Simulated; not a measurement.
We consider rock-salt RbI, described by PBE (plane waves, PAW).

Total energies, extrapolated to zero smearing (they compare only within this program, potentials and cutoff):

```json
[
 {"system": "rock-salt RbI, relaxed", "energy (eV/atom)": "-5391.6478"},
 {"system": "bcc Rb", "energy (eV/atom)": "-3267.3493"},
 {"system": "solid iodine", "energy (eV/atom)": "-7512.9093"}
]
```

Problem. Work out the formation enthalpy per atom.

Solution. ΔH_f ≈ ΔE = -5391.6478 − [1 × (-3267.3493) + 1 × (-7512.9093)]/2 = -1.518 eV/atom (0 K, no vibrations). The reference value is -1.719 ± 0.03 eV/atom (measured, 298 K, copied from a table, unchecked, no zero-point or thermal correction; as tabulated in Wang et al. (2021), doi:10.1038/s41598-021-94550-5), a difference of +0.201 eV/atom.

Spin–orbit coupling, which matters for such heavy atoms, is left out.

The PAW data were made under PBE.

Note: an element that serves as reference relaxed to a cell well above its measured volume.
